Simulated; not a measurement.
In the unnamed program at the PBEsol level (PAW), RbCl in the rock salt structure (Fm-3m) relaxes to a = 6.543 Å. Rb has 6 nearest neighbours from 3.27 Å (octahedral); Cl has 6 nearest neighbours from 3.27 Å (octahedral). Its formation energy from the elements is -1.94 eV/atom, with no fitted shifts.

The Kohn–Sham gap is 4.90 eV (direct). The valence maximum lies at Γ and the conduction minimum at Γ. The screened hybrid HSE06 puts the gap at 6.36 eV. Gap from PBEsol with spin–orbit coupling: 4.85 eV. Electrons at the band edge weigh 0.42 mₑ (isotropic).

An equation-of-state fit gives a bulk modulus of 16.5 GPa. The relaxed-ion elastic constants in GPa are C11 = 38.7, C12 = 5.4, C44 = 5.1. The elastic constants imply a Debye temperature near 173 K. Perturbation theory gives ε∞ = 2.39. Born charges are Rb +1.17, Cl -1.17 e. Bader charges are Rb +0.83, Cl -0.83 e.

Measured, for comparison: gap (eV) 8.50 [temperature not stated; as given in arXiv:cond-mat/9809176] against 4.90 (4.85 with spin–orbit coupling); HSE06 6.36; a (Å) 6.532 [0 K or low temperature; as given in Klaus Doll, Hermann Stoll, Physical review. B, Condensed matter (1998), arXiv:cond-mat/9801031] against 6.543; B₀ (GPa) 18.7 [0 K or low temperature; 4 K; as given in Klaus Doll, Hermann Stoll, Physical review. B, Condensed matter (1998), arXiv:cond-mat/9801031] against 16.5. The calculation is for a static lattice.

The PBEsol relaxation kept the symmetry of its start. The references are the lowest solids computed at this level, not always the standard phases (solids in place of the gases). Spin–orbit coupling is left out wherever it is not named.

Potentials: the later of the program's two PAW sets.
